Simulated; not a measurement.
**HCl with CH₂F₂: superposition error and deformation**

Aim: split the binding of a pair into the counterpoise interaction, the basis-set superposition error and the cost of deforming the fragments.

Computed with an electronic-structure code, Gaussian basis. Level: PBE0-D4 structures, single points in def2-TZVPPD.

Levels: PBE-D4, revPBE-D4, BLYP-D4, r2SCAN-D4, B97M-V, PBE0-D4, B3LYP-D4, HSE06-D4, wB97X-V, wB97M-V, B2PLYP, Hartree-Fock, MP2, CCSD, CCSD(T).

Correlated methods freeze the cores. B3LYP uses VWN-RPA correlation. B2PLYP carries no dispersion term here.

129 further runs of the same task are left out: 129 set aside as unsound or not needed. Runs told in other sessions of the task aren't counted.

### 1 Starting geometry

The relaxed pair: 7 atoms, charge 0, spin multiplicity 1.

Atoms are counted from 1 here; the program's logs count them from 0.

Bond lengths: Cl1–H2 1.284 Å, F3–C4 1.363 Å, C4–F5 1.346 Å, C4–H6 1.093 Å, C4–H7 1.092 Å. Angles: F3–C4–F5 108.2°, F3–C4–H6 108.4°, F3–C4–H7 108.1°, F5–C4–H6 109.3°, F5–C4–H7 109.3°, H6–C4–H7 113.5°.

As a file:

```xyz
7
charge 0, multiplicity 1
Cl    0.11341   -0.64238   -2.73480
H     0.18453    0.33684   -1.90788
F     0.34123    0.99102    0.09308
C    -0.01953   -0.00029    0.95663
F    -1.30022    0.20276    1.31871
H     0.06043   -0.95718    0.43504
H     0.62016    0.06923    1.83933
```

Atoms 1 to 2 are fragment A (HCl), the rest fragment B (CH₂F₂). From earlier runs, pair energy (eV) and counterpoise interaction (kcal/mol):

```tsv
method	E(pair)	interaction
PBE-D4	-19034.08028	-2.74
revPBE-D4	-19041.55046	-2.19
BLYP-D4	-19044.89798	-2.40
r2SCAN-D4	-19041.96044	-2.75
B97M-V	-19040.42689	-2.71
PBE0-D4	-19035.15740	-2.65
B3LYP-D4	-19046.41649	-2.59
HSE06-D4	-19034.66124	-2.64
wB97X-V	-19041.70607	-2.60
wB97M-V	-19043.10370	-2.55
B2PLYP	-19038.38361	-1.96
Hartree-Fock	-18996.56452	-0.88
MP2	-19020.56951	-2.38
CCSD(T)	-19022.23754	-2.26
```

First each fragment is run alone in its own basis, frozen in the shape it has in the pair (a, b).

### 2 PBE-D4/def2-TZVPPD

Contents of a/in.yaml:

```yaml
crystal:
  periodic: [false, false, false]
  atoms:
    - {symbol: Cl, position_ang: [0.113407, -0.642382, -2.734796]}
    - {symbol: H, position_ang: [0.184529, 0.336842, -1.907883]}
basis:
  gaussian: {orbitals: "def2-TZVPPD.json"}
hamiltonian: {xc: pbe, dispersion: d4}
```

Contents of b/in.yaml:

```yaml
crystal:
  periodic: [false, false, false]
  atoms:
    - {symbol: F, position_ang: [0.341228, 0.991017, 0.093076]}
    - {symbol: C, position_ang: [-0.019534, -0.000288, 0.956633]}
    - {symbol: F, position_ang: [-1.300223, 0.202756, 1.318708]}
    - {symbol: H, position_ang: [0.060434, -0.957177, 0.435036]}
    - {symbol: H, position_ang: [0.620158, 0.069231, 1.839325]}
basis:
  gaussian: {orbitals: "def2-TZVPPD.json"}
hamiltonian: {xc: pbe, dispersion: d4}
```

The basis file named in the input lies beside it (Basis Set Exchange, JSON).

One command serves all of them, each in its own folder.

On the command line:

```bash
dft run in.yaml --threads 4 --pin off --events-out ev --progress --plain --max-ram 9574MiB
```

Output in a:

```text
Functional definition: PBE
  name "PBE"
  cite "Perdew, Burke & Ernzerhof, Phys. Rev. Lett. 77, 3865 (1996) doi:10.1103/PhysRevLett.77.3865"
  parent pbe
  parameter kappa = 0.804
  parameter beta = 0.06672455060314922
  exchange = pbe_x(kappa = kappa, mu = beta*pi^2/3)
  correlation = pbe_c(beta = beta)
383 factors; their error is unknown
mean field evaluation 1: about -12534.0140 eV, gradient 1.2e1 eV
mean field evaluation 2: about -12533.9631 eV, gradient 1.4e1 eV
mean field evaluation 4: about -12534.3635 eV, gradient 5.1e-1 eV
mean field evaluation 8: about -12534.3569 eV, gradient 4.2e-3 eV
mean field -12534.35688847 eV, -460.6291195589 hartree, gradient 5.3e-5 eV, S^2 0.000000; 0 other end points of the search recorded, 0 dependent functions left out
reference -12534.35693722 eV, -460.6291213507 hartree; 9, 9 occupied and 59, 59 virtual orbitals, 383 factors
Total energy: -12534.36260299 eV, -460.6293295638 hartree
```

Output in b, cut to the lines that bear on the results:

```text
[... 4 set-up lines as earlier in the session ...]
[...]
686 factors; their error is unknown
[...]
mean field -6499.55798240 eV, -238.8543502945 hartree, gradient 7.4e-6 eV, S^2 0.000000; 0 other end points of the search recorded, 0 dependent functions left out
reference -6499.55803014 eV, -238.8543520491 hartree; 13, 13 occupied and 138, 138 virtual orbitals, 686 factors
Total energy: -6499.59468097 eV, -238.8556989420 hartree
```

They took 0.2 s (a), 0.85 s (b) on 4 threads of Arm Neoverse V2, shared host.

### 3 r2SCAN-D4/def2-TZVPPD

The same edit goes into each in.yaml of step 2 (a, b):

```diff
-hamiltonian: {xc: pbe, dispersion: d4}
+hamiltonian: {xc: r2scan, dispersion: d4}
```

One command serves all of them, each in its own folder.

On the command line:

```bash
dft run in.yaml --threads 4 --pin off --events-out ev --progress --plain --max-ram 9574MiB
```

Log of a, cut to the lines that bear on the results:

```text
Functional definition: r2SCAN
  name "r2SCAN"
  cite "Furness, Kaplan, Ning, Perdew & Sun, J. Phys. Chem. Lett. 11, 8208 (2020) doi:10.1021/acs.jpclett.0c02405"
  cite "Furness, Kaplan, Ning, Perdew & Sun, J. Phys. Chem. Lett. 11, 9248 (2020) doi:10.1021/acs.jpclett.0c03077"
  parent r2scan
[...]
383 factors; their error is unknown
[...]
mean field -12538.65052746 eV, -460.7869078816 hartree, gradient 4.5e-6 eV, S^2 0.000000; 0 other end points of the search recorded, 0 dependent functions left out
reference -12538.65054445 eV, -460.7869085058 hartree; 9, 9 occupied and 59, 59 virtual orbitals, 383 factors
Total energy: -12538.65181146 eV, -460.7869550677 hartree
```

Log of b, cut to the lines that bear on the results:

```text
[... 5 set-up lines as earlier in the session ...]
[...]
686 factors; their error is unknown
[...]
mean field -6503.17771350 eV, -238.9873729590 hartree, gradient 7.9e-5 eV, S^2 0.000000; 0 other end points of the search recorded, 0 dependent functions left out
reference -6503.17772973 eV, -238.9873735553 hartree; 13, 13 occupied and 138, 138 virtual orbitals, 686 factors
Total energy: -6503.18633708 eV, -238.9876898697 hartree
```

Times: 0.55 s (a), 1.4 s (b) on 4 threads of Arm Neoverse V2, shared host.

### 4 PBE0-D4/def2-TZVPPD

Each input of step 3 (a, b) changes in the same lines:

```diff
-hamiltonian: {xc: r2scan, dispersion: d4}
+hamiltonian: {xc: pbe0, dispersion: d4}
+output: {orbitals: {seedname: orbitals}}
```

The same command starts each run, in its folder.

On the command line:

```bash
dft run in.yaml --threads 4 --pin off --events-out ev --progress --plain --max-ram 9574MiB
```

Log of a, cut to the lines that bear on the results:

```text
Functional definition: PBE0
  name "PBE0"
  cite "Adamo & Barone, J. Chem. Phys. 110, 6158 (1999) doi:10.1063/1.478522"
[... 2 set-up lines as earlier in the session ...]
[...]
393 factors; their error is unknown
[...]
mean field -12535.37904039 eV, -460.6666829493 hartree, gradient 1.8e-5 eV, S^2 0.000000; 0 other end points of the search recorded, 0 dependent functions left out
reference -12535.37907581 eV, -460.6666842508 hartree; 9, 9 occupied and 59, 59 virtual orbitals, 393 factors
Total energy: -12535.38365748 eV, -460.6668526243 hartree
```

Log of b, cut to the lines that bear on the results:

```text
[... 5 set-up lines as earlier in the session ...]
[...]
686 factors; their error is unknown
[...]
mean field -6499.62598467 eV, -238.8568493317 hartree, gradient 2.6e-5 eV, S^2 0.000000; 0 other end points of the search recorded, 0 dependent functions left out
reference -6499.62601933 eV, -238.8568506056 hartree; 13, 13 occupied and 138, 138 virtual orbitals, 686 factors
Total energy: -6499.65564189 eV, -238.8579392147 hartree
```

Wall times: 0.3 s (a), 1.1 s (b) on 4 threads of Arm Neoverse V2, shared host.

### 5 B3LYP-D4/def2-TZVPPD

Each input of step 4 (a, b) changes in the same lines:

```diff
-hamiltonian: {xc: pbe0, dispersion: d4}
-output: {orbitals: {seedname: orbitals}}
+hamiltonian: {xc: {name: B3LYP}, dispersion: d4}
```

One command serves all of them, each in its own folder.

On the command line:

```bash
dft run in.yaml --threads 4 --pin off --events-out ev --progress --plain --max-ram 9574MiB
```

Output in a, cut to the lines that bear on the results:

```text
Functional definition: B3LYP
  name "B3LYP"
  cite "Stephens, Devlin, Chabalowski & Frisch, J. Phys. Chem. 98, 11623 (1994) doi:10.1021/j100096a001"
  cite "Becke, Phys. Rev. A 38, 3098 (1988) doi:10.1103/PhysRevA.38.3098"
  cite "Lee, Yang & Parr, Phys. Rev. B 37, 785 (1988) doi:10.1103/PhysRevB.37.785"
  cite "Vosko, Wilk & Nusair, Can. J. Phys. 58, 1200 (1980) doi:10.1139/p80-159"
[...]
393 factors; their error is unknown
[...]
mean field -12540.03383133 eV, -460.8377433613 hartree, gradient 2.4e-5 eV, S^2 0.000000; 0 other end points of the search recorded, 0 dependent functions left out
reference -12540.03403393 eV, -460.8377508065 hartree; 9, 9 occupied and 59, 59 virtual orbitals, 393 factors
Total energy: -12540.04322805 eV, -460.8380886843 hartree
```

Log of b, cut to the lines that bear on the results:

```text
[... 6 set-up lines as earlier in the session ...]
[...]
686 factors; their error is unknown
[...]
mean field -6506.19853607 eV, -239.0983861409 hartree, gradient 3.1e-5 eV, S^2 0.000000; 0 other end points of the search recorded, 0 dependent functions left out
reference -6506.19876527 eV, -239.0983945637 hartree; 13, 13 occupied and 138, 138 virtual orbitals, 686 factors
Total energy: -6506.25748618 eV, -239.1005525173 hartree
```

They took 0.25 s (a), 1.1 s (b) on 4 threads of Arm Neoverse V2, shared host.

### 6 wB97X-V/def2-TZVPPD

Each input of step 5 (a, b) changes in the same lines:

```diff
-hamiltonian: {xc: {name: B3LYP}, dispersion: d4}
+hamiltonian: {xc: {name: wB97X-V}}
```

Each run has its own folder and the same command.

On the command line:

```bash
dft run in.yaml --threads 4 --pin off --events-out ev --progress --plain --max-ram 9574MiB
```

Log of a, cut to the lines that bear on the results:

```text
Functional definition: wB97X-V
  name "wB97X-V"
  cite "Mardirossian & Head-Gordon, Phys. Chem. Chem. Phys. 16, 9904 (2014) doi:10.1039/C3CP54374A"
  cite "Becke, J. Chem. Phys. 107, 8554 (1997) doi:10.1063/1.475007"
  cite "Vydrov & Van Voorhis, J. Chem. Phys. 133, 244103 (2010) doi:10.1063/1.3521275"
[...]
      + integral(e_c_pw_opposite_spin*poly(b97_u_opposite, cos0, cos1)) + vv10(b, c)
386 factors; their error is unknown
86 factors; integrals over basis functions are off by at most 5.7e-5 eV
[...]
mean field -12537.64821498 eV, -460.7500735774 hartree, gradient 1.8e-5 eV, S^2 0.000000; 0 other end points of the search recorded, 0 dependent functions left out
reference -12537.64821270 eV, -460.7500734935 hartree; 9, 9 occupied and 59, 59 virtual orbitals, 386 factors
Total energy: -12537.64821270 eV, -460.7500734935 hartree
```

Output in b, cut to the lines that bear on the results:

```text
[... 5 set-up lines as earlier in the session ...]
[...]
      + integral(e_c_pw_opposite_spin*poly(b97_u_opposite, cos0, cos1)) + vv10(b, c)
686 factors; their error is unknown
203 factors; integrals over basis functions are off by at most 2.2e-5 eV
[...]
mean field -6503.94180705 eV, -239.0154528789 hartree, gradient 4.7e-5 eV, S^2 0.000000; 0 other end points of the search recorded, 0 dependent functions left out
reference -6503.94180480 eV, -239.0154527963 hartree; 13, 13 occupied and 138, 138 virtual orbitals, 686 factors
Total energy: -6503.94180480 eV, -239.0154527963 hartree
```

They took 0.5 s (a), 2.1 s (b) on 4 threads of Arm Neoverse V2, shared host.

### 7 wB97M-V/def2-TZVPPD

The same edit goes into each in.yaml of step 6 (a, b):

```diff
-hamiltonian: {xc: {name: wB97X-V}}
+hamiltonian: {xc: {name: wB97M-V}}
```

One command serves all of them, each in its own folder.

On the command line:

```bash
dft run in.yaml --threads 4 --pin off --events-out ev --progress --plain --max-ram 9574MiB
```

Log of a, cut to the lines that bear on the results:

```text
Functional definition: wB97M-V
  name "wB97M-V"
  cite "Mardirossian & Head-Gordon, J. Chem. Phys. 144, 214110 (2016) doi:10.1063/1.4952647"
[... 2 set-up lines as earlier in the session ...]
  # Of w^i u^j: cxij and so on, Table III.
[...]
  gx(w, u) = 1 - cx + cx01*u + cx10*w
[...]
      + integral(e_c_pw_mod_opposite_spin*gos(b97_w_opposite, b97_u_opposite)) + vv10(b, c)
386 factors; their error is unknown
86 factors; integrals over basis functions are off by at most 5.7e-5 eV
[...]
mean field -12538.77988855 eV, -460.7916618138 hartree, gradient 1.8e-5 eV, S^2 0.000000; 0 other end points of the search recorded, 0 dependent functions left out
reference -12538.77994709 eV, -460.7916639652 hartree; 9, 9 occupied and 59, 59 virtual orbitals, 386 factors
Total energy: -12538.77994709 eV, -460.7916639652 hartree
```

Log of b, cut to the lines that bear on the results:

```text
[... 5 set-up lines as earlier in the session ...]
  # Of w^i u^j: cxij and so on, Table III.
[...]
  gx(w, u) = 1 - cx + cx01*u + cx10*w
[...]
      + integral(e_c_pw_mod_opposite_spin*gos(b97_w_opposite, b97_u_opposite)) + vv10(b, c)
686 factors; their error is unknown
203 factors; integrals over basis functions are off by at most 2.2e-5 eV
[...]
mean field -6504.21030341 eV, -239.0253199383 hartree, gradient 5.3e-5 eV, S^2 0.000000; 0 other end points of the search recorded, 0 dependent functions left out
reference -6504.21035932 eV, -239.0253219929 hartree; 13, 13 occupied and 138, 138 virtual orbitals, 686 factors
Total energy: -6504.21035932 eV, -239.0253219929 hartree
```

Times: 0.65 s (a), 2.3 s (b) on 4 threads of Arm Neoverse V2, shared host.

### 8 B2PLYP/def2-TZVPPD

Each input of step 7 (a, b) changes in the same lines:

```diff
-hamiltonian: {xc: {name: wB97M-V}}
+hamiltonian: {xc: {name: B2PLYP}}
```

Each run has its own folder and the same command.

On the command line:

```bash
dft run in.yaml --threads 4 --pin off --events-out ev --progress --plain --max-ram 9574MiB
```

Output in a, cut to the lines that bear on the results:

```text
Functional definition: B2PLYP
  name "B2PLYP"
  cite "Grimme, J. Chem. Phys. 124, 034108 (2006) doi:10.1063/1.2148954"
[... 2 set-up lines as earlier in the session ...]
[...]
386 factors; integrals over basis functions are off by at most 1.1e-3 eV
[...]
mean field -12534.16785554 eV, -460.6221727270 hartree, gradient 1.1e-6 eV, S^2 0.000000; 0 other end points of the search recorded, 0 dependent functions left out
5 core orbitals not correlated: weight in the atoms' cores, before any rotation towards them, 1.000 or more for the frozen orbitals, at most 0.000 for the correlated occupied ones
reference -12534.16797985 eV, -460.6221772952 hartree; 4, 4 occupied and 59, 59 virtual orbitals, 386 factors
second order -6.75116545 eV of doubles, -0.00000000 eV of singles
Total energy: -12535.99079452 eV, -460.6891644989 hartree
```

Log of b, cut to the lines that bear on the results:

```text
[... 5 set-up lines as earlier in the session ...]
[...]
931 factors; integrals over basis functions are off by at most 9.0e-4 eV
[...]
mean field -6496.42749448 eV, -238.7393069854 hartree, gradient 3.4e-6 eV, S^2 0.000000; 0 other end points of the search recorded, 0 dependent functions left out
3 core orbitals not correlated: weight in the atoms' cores, before any rotation towards them, 1.000 or more for the frozen orbitals, at most 0.000 for the correlated occupied ones
reference -6496.42763170 eV, -238.7393120281 hartree; 10, 10 occupied and 138, 138 virtual orbitals, 931 factors
second order -21.74529100 eV of doubles, -0.00000000 eV of singles
Total energy: -6502.29886027 eV, -238.9550756984 hartree
```

Wall times: 0.3 s (a), 1.1 s (b) on 4 threads of Arm Neoverse V2, shared host.

### 9 BLYP-D4/def2-TZVPPD

Each input of step 8 (a, b) changes in the same lines:

```diff
-hamiltonian: {xc: {name: B2PLYP}}
+hamiltonian: {xc: {name: BLYP}, dispersion: d4}
```

The same command starts each run, in its folder.

On the command line:

```bash
dft run in.yaml --threads 4 --pin off --events-out ev --progress --plain --max-ram 9574MiB
```

Log of a, cut to the lines that bear on the results:

```text
Functional definition: BLYP
  name "BLYP"
[... 2 set-up lines as earlier in the session ...]
[...]
383 factors; their error is unknown
[...]
mean field -12539.44242997 eV, -460.8160097621 hartree, gradient 6.1e-5 eV, S^2 0.000000; 0 other end points of the search recorded, 0 dependent functions left out
reference -12539.44269658 eV, -460.8160195597 hartree; 9, 9 occupied and 59, 59 virtual orbitals, 383 factors
Total energy: -12539.45619664 eV, -460.8165156779 hartree
```

Output in b, cut to the lines that bear on the results:

```text
[... 4 set-up lines as earlier in the session ...]
[...]
686 factors; their error is unknown
[...]
mean field -6505.24598975 eV, -239.0633807092 hartree, gradient 1.6e-5 eV, S^2 0.000000; 0 other end points of the search recorded, 0 dependent functions left out
reference -6505.24630334 eV, -239.0633922335 hartree; 13, 13 occupied and 138, 138 virtual orbitals, 686 factors
Total energy: -6505.33365435 eV, -239.0666023239 hartree
```

Times: 0.2 s (a), 0.6 s (b) on 4 threads of Arm Neoverse V2, shared host.

### 10 revPBE-D4/def2-TZVPPD

Each input of step 9 (a, b) changes in the same lines:

```diff
-hamiltonian: {xc: {name: BLYP}, dispersion: d4}
+hamiltonian: {xc: {name: revPBE}, dispersion: d4}
```

One command serves all of them, each in its own folder.

On the command line:

```bash
dft run in.yaml --threads 4 --pin off --events-out ev --progress --plain --max-ram 9574MiB
```

a printed, cut to the lines that bear on the results:

```text
Functional definition: revPBE
  name "revPBE"
  cite "Zhang & Yang, Phys. Rev. Lett. 80, 890 (1998) doi:10.1103/PhysRevLett.80.890"
[... 1 set-up line as earlier in the session ...]
[...]
383 factors; their error is unknown
[...]
mean field -12537.31052556 eV, -460.7376637201 hartree, gradient 5.5e-5 eV, S^2 0.000000; 0 other end points of the search recorded, 0 dependent functions left out
reference -12537.31058631 eV, -460.7376659526 hartree; 9, 9 occupied and 59, 59 virtual orbitals, 383 factors
Total energy: -12537.33380112 eV, -460.7385190812 hartree
```

b printed, cut to the lines that bear on the results:

```text
[... 4 set-up lines as earlier in the session ...]
[...]
686 factors; their error is unknown
[...]
mean field -6503.95936323 eV, -239.0160980568 hartree, gradient 2.1e-5 eV, S^2 0.000000; 0 other end points of the search recorded, 0 dependent functions left out
reference -6503.95942270 eV, -239.0161002421 hartree; 13, 13 occupied and 138, 138 virtual orbitals, 686 factors
Total energy: -6504.11747563 eV, -239.0219085804 hartree
```

They took 0.25 s (a), 0.55 s (b) on 4 threads of Arm Neoverse V2, shared host.

### 11 B97M-V/def2-TZVPPD

Each input of step 10 (a, b) changes in the same lines:

```diff
-hamiltonian: {xc: {name: revPBE}, dispersion: d4}
+hamiltonian: {xc: {name: B97M-V}}
```

The same command starts each run, in its folder.

On the command line:

```bash
dft run in.yaml --threads 4 --pin off --events-out ev --progress --plain --max-ram 9574MiB
```

Output in a, cut to the lines that bear on the results:

```text
Functional definition: B97M-V
  name "B97M-V"
  cite "Mardirossian & Head-Gordon, J. Chem. Phys. 142, 074111 (2015) doi:10.1063/1.4907719"
[... 2 set-up lines as earlier in the session ...]
  # Of w^i u^j: cxij and so on, Table III.
[...]
  gx(w, u) = cx00 + cx01*u + cx02*u^2 + (cx10 + cx11*u)*w
[...]
  gos(w, u) = cos00 + cos01*u + cos03*u^3 + cos10*w + cos32*w^3*u^2
[...]
      + integral(e_c_pw_mod_opposite_spin*gos(b97_w_opposite, b97_u_opposite)) + vv10(b, c)
383 factors; their error is unknown
[...]
mean field -12536.26278771 eV, -460.6991600644 hartree, gradient 3.9e-5 eV, S^2 0.000000; 0 other end points of the search recorded, 0 dependent functions left out
reference -12536.26285880 eV, -460.6991626766 hartree; 9, 9 occupied and 59, 59 virtual orbitals, 383 factors
Total energy: -12536.26285880 eV, -460.6991626766 hartree
```

Log of b, cut to the lines that bear on the results:

```text
[... 5 set-up lines as earlier in the session ...]
  # Of w^i u^j: cxij and so on, Table III.
[...]
  gx(w, u) = cx00 + cx01*u + cx02*u^2 + (cx10 + cx11*u)*w
[...]
  gos(w, u) = cos00 + cos01*u + cos03*u^3 + cos10*w + cos32*w^3*u^2
[...]
      + integral(e_c_pw_mod_opposite_spin*gos(b97_w_opposite, b97_u_opposite)) + vv10(b, c)
686 factors; their error is unknown
[...]
mean field -6504.04342208 eV, -239.0191871625 hartree, gradient 1.2e-5 eV, S^2 0.000000; 0 other end points of the search recorded, 0 dependent functions left out
reference -6504.04348797 eV, -239.0191895839 hartree; 13, 13 occupied and 138, 138 virtual orbitals, 686 factors
Total energy: -6504.04348797 eV, -239.0191895839 hartree
```

Times: 0.55 s (a), 2 s (b) on 4 threads of Arm Neoverse V2, shared host.

### 12 HSE06-D4/def2-TZVPPD

The same edit goes into each in.yaml of step 11 (a, b):

```diff
-hamiltonian: {xc: {name: B97M-V}}
+hamiltonian: {xc: hse06, dispersion: d4}
```

Each run has its own folder and the same command.

On the command line:

```bash
dft run in.yaml --threads 4 --pin off --events-out ev --progress --plain --max-ram 9574MiB
```

a printed, cut to the lines that bear on the results:

```text
Functional definition: HSE06
  name "HSE06"
  cite "Heyd, Scuseria & Ernzerhof, J. Chem. Phys. 118, 8207 (2003) doi:10.1063/1.1564060"
  cite "Krukau, Vydrov, Izmaylov & Scuseria, J. Chem. Phys. 125, 224106 (2006) doi:10.1063/1.2404663"
  cite "Heyd & Scuseria, J. Chem. Phys. 120, 7274 (2004) doi:10.1063/1.1668634"
  cite "Ernzerhof & Perdew, J. Chem. Phys. 109, 3313 (1998) doi:10.1063/1.476928"
[...]
393 factors; their error is unknown
31 factors; integrals over basis functions are off by at most 1.5e-4 eV
[...]
mean field -12535.16274460 eV, -460.6587342256 hartree, gradient 8.5e-5 eV, S^2 0.000000; 0 other end points of the search recorded, 0 dependent functions left out
reference -12535.16279154 eV, -460.6587359504 hartree; 9, 9 occupied and 59, 59 virtual orbitals, 393 factors
Total energy: -12535.16696816 eV, -460.6588894384 hartree
```

b printed, cut to the lines that bear on the results:

```text
[... 6 set-up lines as earlier in the session ...]
[...]
686 factors; their error is unknown
58 factors; integrals over basis functions are off by at most 6.6e-6 eV
[...]
mean field -6499.34945422 eV, -238.8466870253 hartree, gradient 3.0e-5 eV, S^2 0.000000; 0 other end points of the search recorded, 0 dependent functions left out
reference -6499.34950002 eV, -238.8466887086 hartree; 13, 13 occupied and 138, 138 virtual orbitals, 686 factors
Total energy: -6499.37634195 eV, -238.8476751313 hartree
```

Wall times: 0.35 s (a), 0.75 s (b) on 4 threads of Arm Neoverse V2, shared host.

(Part 1 of 3 ends here.)
